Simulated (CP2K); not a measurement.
**NClO (nitrosyl chloride): a chain of runs**

We compute energy and forces (BLYP/TZV2P-MOLOPT-PBE-GTH), then energy and forces (BLYP/TZV2P-MOLOPT-PBE-GTH), then energy and forces (BLYP/TZV2P-MOLOPT-PBE-GTH) of NClO (nitrosyl chloride). The setting varied is the vacuum round the molecule. 

The calculation is run with CP2K 2026.2.

2 further runs of the same task are left out: 1 that didn't finish, 1 set aside as unsound or not needed.

**What was measured.**

NIST CCCBDB quotes, for the gas: dipole moment 1.9 D.

The runs below are set against these values where they give the same quantity.

### 1 Starting point

NClO has 3 atoms, charge 0, and is taken as a singlet. As SMILES, `O=NCl`. The shape is that of a PBE0-D4/def2-TZVP optimisation.

Bond lengths: O1–N2 1.127 Å, N2–Cl3 1.944 Å. Angles: O1–N2–Cl3 113.9°.

### 2 Energy and forces at BLYP/TZV2P-MOLOPT-PBE-GTH (core potential) (run 3)

calc.inp

```
&GLOBAL
  PROJECT calc
  RUN_TYPE ENERGY_FORCE
  PRINT_LEVEL MEDIUM
&END

&FORCE_EVAL
  METHOD QS
  &DFT
    BASIS_SET_FILE_NAME BASIS_MOLOPT_UZH
    POTENTIAL_FILE_NAME POTENTIAL_UZH
    &QS
      METHOD GPW
      EPS_DEFAULT 1.0E-10
    &END
    &MGRID
      CUTOFF 400
      REL_CUTOFF 50
      NGRIDS 4
    &END
    &POISSON
      PERIODIC NONE
      POISSON_SOLVER ANALYTIC
    &END
    &SCF
      SCF_GUESS ATOMIC
      EPS_SCF 1.0E-06
      MAX_SCF 150
      ADDED_MOS 10
      &DIAGONALIZATION
        ALGORITHM STANDARD
      &END
      &MIXING
        METHOD DIRECT_P_MIXING
        ALPHA 0.4
      &END
    &END
    &XC
      &XC_FUNCTIONAL BLYP
      &END
    &END
    &PRINT
      &MOMENTS
        PERIODIC F
        REFERENCE COM
        MAX_MOMENT 1
      &END
      &MO ON
        ENERGIES T
        OCCUPATION_NUMBERS T
        NDIGITS 6
        &EACH
          QS_SCF 0
        &END
        ADD_LAST NUMERIC
      &END
      &HIRSHFELD OFF
      &END
    &END
  &END
  &SUBSYS
    &CELL
      ABC 10.1 9.5 9
      PERIODIC NONE
    &END
    &COORD
      O      6.076105     4.242495     4.995960
      N      5.128075     3.981275     4.446240
      Cl     4.023895     5.518725     4.004040
    &END
    &KIND O
      BASIS_SET TZV2P-MOLOPT-PBE-GTH-q6
      POTENTIAL GTH-PBE-q6
    &END
    &KIND N
      BASIS_SET TZV2P-MOLOPT-PBE-GTH-q5
      POTENTIAL GTH-PBE-q5
    &END
    &KIND Cl
      BASIS_SET TZV2P-MOLOPT-PBE-GTH-q7
      POTENTIAL GTH-PBE-q7
    &END
  &END
  &PRINT
    &FORCES ON
    &END
  &END
&END
```

Command:

```console
OMP_NUM_THREADS=2 cp2k.psmp calc.inp > calc.out
```

The log of the run:

```text
CP2K| version string:                                       CP2K version 2026.2
 CP2K| Input file name                                                  calc.inp

 GLOBAL| Basis set file name                                    BASIS_MOLOPT_UZH
 GLOBAL| Potential file name                                       POTENTIAL_UZH
 GLOBAL| Coordinate file name                                      __STD_INPUT__
 GLOBAL| Method name                                                        CP2K
 GLOBAL| Project name                                                       calc
 GLOBAL| Run type                                                   ENERGY_FORCE
 GLOBAL| FFT library                                                       FFTW3
 GLOBAL| Diagonalization library                                       ScaLAPACK
 GLOBAL| Global print level                                               MEDIUM
 GLOBAL| Total number of message passing processes                             1
 GLOBAL| Number of threads for this process                                    2
 GLOBAL| CPU model name                                                  UNKNOWN

 CELL| Volume [angstrom^3]:                                           863.550000
 CELL| Vector a [angstrom]:      10.100     0.000     0.000   |a| =    10.100000
 CELL| Vector b [angstrom]:       0.000     9.500     0.000   |b| =     9.500000
 CELL| Vector c [angstrom]:       0.000     0.000     9.000   |c| =     9.000000
 CELL| Angle (b,c), alpha [degree]:                                    90.000000
 CELL| Angle (a,c), beta  [degree]:                                    90.000000
 CELL| Angle (a,b), gamma [degree]:                                    90.000000
 CELL| Numerically orthorhombic:                                             YES
 CELL| Periodicity                                                          NONE

 GENERATE|  Preliminary Number of Bonds generated:                             0
 GENERATE|  Achieved consistency in connectivity generation.

 DFT| Spin restricted Kohn-Sham (RKS) calculation                            RKS
 DFT| Multiplicity                                                             1
 DFT| Number of spin states                                                    1
 DFT| Charge                                                                   0
 DFT| Self-interaction correction (SIC)                                       NO
 DFT| Cutoffs: density                                              1.000000E-10
 DFT|          gradient                                             1.000000E-10
 DFT|          tau                                                  1.000000E-10
 DFT|          cutoff_smoothing_range                               0.000000E+00
 DFT| XC density smoothing                                                  NONE
 DFT| XC derivatives                                                          PW

 FUNCTIONAL| BECKE88:
 FUNCTIONAL| LYP:

 QS| Method:                                                                 GPW
 QS| Density plane wave grid type                        NON-SPHERICAL FULLSPACE
 QS| Number of grid levels:                                                    4
 QS| Density cutoff [a.u.]:                                                200.0
 QS| Multi grid cutoff [a.u.]: 1) grid level                               200.0
 QS|                           2) grid level                                66.7
 QS|                           3) grid level                                22.2
 QS|                           4) grid level                                 7.4
 QS| Grid level progression factor:                                          3.0
 QS| Relative density cutoff [a.u.]:                                        25.0
 QS| Interaction thresholds: eps_pgf_orb:                                1.0E-05
 QS|                         eps_filter_matrix:                          0.0E+00
 QS|                         eps_core_charge:                            1.0E-12
 QS|                         eps_rho_gspace:                             1.0E-10
 QS|                         eps_rho_rspace:                             1.0E-10
 QS|                         eps_gvg_rspace:                             1.0E-05
 QS|                         eps_ppl:                                    1.0E-02
 QS|                         eps_ppnl:                                   1.0E-07

 ATOMIC KIND INFORMATION

  1. Atomic kind: O                                     Number of atoms:       1

     Orbital Basis Set                                   TZV2P-MOLOPT-PBE-GTH-q6

       Number of orbital shell sets:                                           1
       Number of orbital shells:                                               9
       Number of primitive Cartesian functions:                                5
       Number of Cartesian basis functions:                                   34
       Number of spherical basis functions:                                   29
       Norm type:                                                              2

       Atomic covalent radius [Angstrom]:                                  0.730

       Atomic van der Waals radius [Angstrom]:                             1.520

     GTH Potential information for                                    GTH-PBE-q6
       Gaussian exponent of the core charge distribution:               8.366479
       Electronic configuration (s p d ...):                       2   4   0   0

  2. Atomic kind: N                                     Number of atoms:       1

     Orbital Basis Set                                   TZV2P-MOLOPT-PBE-GTH-q5

       Number of orbital shell sets:                                           1
       Number of orbital shells:                                               9
       Number of primitive Cartesian functions:                                5
       Number of Cartesian basis functions:                                   34
       Number of spherical basis functions:                                   29
       Norm type:                                                              2

       Atomic covalent radius [Angstrom]:                                  0.750

       Atomic van der Waals radius [Angstrom]:                             1.550

     GTH Potential information for                                    GTH-PBE-q5
       Gaussian exponent of the core charge distribution:               6.206770
       Electronic configuration (s p d ...):                       2   3   0   0

  3. Atomic kind: Cl                                    Number of atoms:       1

     Orbital Basis Set                                   TZV2P-MOLOPT-PBE-GTH-q7

       Number of orbital shell sets:                                           1
       Number of orbital shells:                                               9
       Number of primitive Cartesian functions:                                4
       Number of Cartesian basis functions:                                   34
       Number of spherical basis functions:                                   29
       Norm type:                                                              2

       Atomic covalent radius [Angstrom]:                                  0.990

       Atomic van der Waals radius [Angstrom]:                             1.750

     GTH Potential information for                                    GTH-PBE-q7
       Gaussian exponent of the core charge distribution:               2.972287
       Electronic configuration (s p d ...):                       2   5   0   0

 MOLECULE KIND INFORMATION

 All atoms are their own molecule, skipping detailed information

 TOTAL NUMBERS AND MAXIMUM NUMBERS

  Total number of            - Atomic kinds:                                   3
                             - Atoms:                                          3
                             - Shell sets:                                     3
                             - Shells:                                        27
                             - Primitive Cartesian functions:                 14
                             - Cartesian basis functions:                    102
                             - Spherical basis functions:                     87

  Maximum angular momentum of- Orbital basis functions:                        3
                             - Local part of the GTH pseudopotential:          2
                             - Non-local part of the GTH pseudopotential:      2

 MODULE QUICKSTEP: ATOMIC COORDINATES IN ANGSTROM

   Atom Kind Element         X             Y             Z       Z(eff)     Mass
      1    1 O     8      6.076105      4.242495      4.995960   6.0000  15.9994
      2    2 N     7      5.128075      3.981275      4.446240   5.0000  14.0067
      3    3 Cl   17      4.023895      5.518725      4.004040   7.0000  35.4530

 SCF PARAMETERS         Density guess:                                    ATOMIC
                        --------------------------------------------------------
                        max_scf:                                             150
                        max_scf_history:                                       0
                        max_diis:                                              4
                        --------------------------------------------------------
                        eps_scf:                                        1.00E-06
                        eps_scf_history:                                0.00E+00
                        eps_diis:                                       1.00E-01
                        eps_eigval:                                     1.00E-05
                        --------------------------------------------------------
                        level_shift [a.u.]:                             0.000000
                        added MOs                                        10    0
                        --------------------------------------------------------
                        Mixing method:                           DIRECT_P_MIXING
                        --------------------------------------------------------
                        No outer SCF

 PW_GRID| Information for grid number                                          1
 PW_GRID| Cutoff [a.u.]                                                    200.0
 PW_GRID| spherical cutoff:                                                   NO
 PW_GRID|   Bounds   1            -62      62                Points:         125
 PW_GRID|   Bounds   2            -60      59                Points:         120
 PW_GRID|   Bounds   3            -60      59                Points:         120
 PW_GRID| Volume element (a.u.^3)  0.3238E-02     Volume (a.u.^3)      5827.5243
 PW_GRID| Grid span                                                    FULLSPACE
 [... coarser grids ...]

 POISSON| Solver                                                        ANALYTIC
 POISSON| Periodicity                                                       NONE

 Extrapolation method: initial_guess

 Atomic guess: The first density matrix is obtained in terms of atomic orbitals
               and electronic configurations assigned to each atomic kind

 [... atomic calculations of the guess ...]

 Re-scaling the density matrix to get the right number of electrons
                  # Electrons              Trace(P)               Scaling factor
                           18                18.000                        1.000

 Number of electrons:                                                         18
 Number of occupied orbitals:                                                  9
 Number of molecular orbitals:                                                19

 Number of orbital functions:                                                 87
 Number of independent orbital functions:                                     87

 SCF WAVEFUNCTION OPTIMIZATION

  Step     Update method      Time    Convergence         Total energy    Change
  ------------------------------------------------------------------------------
     1 P_Mix/Diag. 0.40E+00    0.6     0.56618918       -40.8482465490 -4.08E+01
     2 P_Mix/Diag. 0.40E+00    0.7     0.39697719       -40.8476556135  5.91E-04
     3 P_Mix/Diag. 0.40E+00    0.7     0.20435275       -40.8462571218  1.40E-03
     4 P_Mix/Diag. 0.40E+00    0.7     0.16276966       -40.8455693968  6.88E-04
     5 P_Mix/Diag. 0.40E+00    0.7     0.10541364       -40.8451007717  4.69E-04
     6 P_Mix/Diag. 0.40E+00    0.7     0.12005099       -40.8447722231  3.29E-04
     7 P_Mix/Diag. 0.40E+00    0.7     0.13875159       -40.8440274126  7.45E-04
     8 P_Mix/Diag. 0.40E+00    0.7     0.17145291       -40.8432037814  8.24E-04
     9 P_Mix/Diag. 0.40E+00    0.7     0.21961595       -40.8410259963  2.18E-03
    10 P_Mix/Diag. 0.40E+00    0.7     0.26101193       -40.8389774259  2.05E-03
[... 130 lines of further cycles ...]
   141 P_Mix/Diag. 0.40E+00    0.7     0.59902362       -40.7349530946  1.60E-02
   142 P_Mix/Diag. 0.40E+00    0.7     0.59902362       -40.7509132408 -1.60E-02
   143 P_Mix/Diag. 0.40E+00    0.7     0.59902362       -40.7349530946  1.60E-02
   144 P_Mix/Diag. 0.40E+00    0.7     0.59902362       -40.7509132408 -1.60E-02
   145 P_Mix/Diag. 0.40E+00    0.7     0.59902362       -40.7349530946  1.60E-02
   146 P_Mix/Diag. 0.40E+00    0.7     0.59902362       -40.7509132408 -1.60E-02
   147 P_Mix/Diag. 0.40E+00    0.7     0.59902362       -40.7349530946  1.60E-02
   148 P_Mix/Diag. 0.40E+00    0.7     0.59902362       -40.7509132408 -1.60E-02
   149 P_Mix/Diag. 0.40E+00    0.7     0.59902362       -40.7349530946  1.60E-02
   150 P_Mix/Diag. 0.40E+00    0.7     0.59902362       -40.7509132408 -1.60E-02

  Leaving inner SCF loop after reaching   150 steps.

  Electronic density on regular grids:        -18.0000000002       -0.0000000002
  Core density on regular grids:               17.9999999991       -0.0000000009
  Total charge density on r-space grids:       -0.0000000011
  Total charge density g-space grids:          -0.0000000011

  Overlap energy of the core charge distribution:               0.00000018614552
  Self energy of the core charge distribution:               -100.09085539892614
  Core Hamiltonian energy:                                     26.36485701250329
  Hartree energy:                                              41.59906793433178
  Exchange-correlation energy:                                 -8.62398297481121

  Total energy:                                               -40.75091324075677

 *******************************************************************************
 *   ___                                                                       *
 *  /   \                                                                      *
 * [ABORT]                                                                     *
 *  \___/     SCF run NOT converged. To continue the calculation regardless,   *
 *    |             please set the keyword IGNORE_CONVERGENCE_FAILURE.         *
 *  O/|                                                                        *
 * /| |                                                                        *
 * / \                                                            qs_scf.F:702 *
 *******************************************************************************

 ===== Routine Calling Stack =====

            4 scf_env_do_scf
            3 qs_energies
            2 qs_forces
            1 CP2K

Program received signal SIGABRT: Process abort signal.
```

It took 1.8 min on 2 threads of Arm Neoverse V1, shared host; peak memory 0.74 GiB.

The iterations ended before the threshold was met.

(Continued in part 2 of 2.)
